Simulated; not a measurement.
Property card for CsPbCl₃

CsPbCl₃:
```xyz
5
Lattice="5.6714 0.0000 0.0000 0.0000 5.6714 0.0000 0.0000 0.0000 5.6714" Properties=species:S:1:pos:R:3 pbc="T T T"
Cs     0.0000     0.0000     0.0000
Pb     2.8357     2.8357     2.8357
Cl     0.0000     2.8357     2.8357
Cl     2.8357     2.8357     0.0000
Cl     2.8357     0.0000     2.8357
```

Space group Pm-3m (No. 221), cubic perovskite; conventional cell a = 5.6714 Å, b = 5.6714 Å, c = 5.6714 Å, α = 90.00°, β = 90.00°, γ = 90.00°.

Method: r²SCAN (plane waves, PAW). Structure relaxed to zero pressure with the same functional. Other levels are named where they apply.

### Cell and energy

```json
{
  "volume_per_atom": "36.48 Å³",
  "density": "4.06 g/cm³",
  "Formation energy from the elements (no fitted shifts)": "-1.70 eV/atom"
}
```

### Electronic structure

```json
{
 "band_gap": "2.45 eV (direct)",
 "valence_band_maximum": "at R",
 "conduction_band_minimum": "at R",
 "Electron effective mass with spin–orbit coupling": "0.19 mₑ (isotropic)",
 "hole_effective_mass": "0.21 mₑ (isotropic)",
 "Hole effective mass with spin–orbit coupling": "0.18 mₑ (isotropic)",
 "HSE06 gap on the r²SCAN cell": "2.75 eV",
 "Gap with spin–orbit coupling": "1.17 eV"
}
```

### Mechanics

```json
{
  "Bulk modulus (Birch–Murnaghan fit)": "24.8 GPa",
  "Pressure derivative B′": "4.7",
  "Elastic constants (relaxed ions, GPa)": "C11 = 57.5, C12 = 8.4, C44 = 5.5",
  "mechanical_stability": "stable (all eigenvalues of C positive)",
  "hill_bulk_and_shear_moduli": "24.8 and 10.5 GPa",
  "Young's modulus": "27.6 GPa",
  "Poisson's ratio": "0.31",
  "debye_temperature_from_the_elastic_constants": "161 K"
}
```

### Charges

```json
{
  "bader_charges": "Cs +0.91, Pb +1.32, Cl -0.74 e"
}
```

Measured values beside these (the calculation is for a static lattice, so differences also hold thermal and zero-point effects unless the basis says static lattice):

```tsv
quantity	measured	r²SCAN	basis and source
a (Å)	5.605	5.671	high temperature; as given in Roberto L. Moreira, Anderson Dias, Journal of Physics and Chemistry of Solids (2007), arXiv:cond-mat/0703451
```

This is a known high-temperature phase of the composition, computed here at zero pressure and temperature. The r²SCAN relaxation kept the symmetry of its start; its stability against distortions is not shown here. The references are the lowest solids computed at this level, not always the standard phases (solids in place of the gases). Spin–orbit coupling is left out wherever it is not named.

Potentials: the later of the program's two PAW sets.
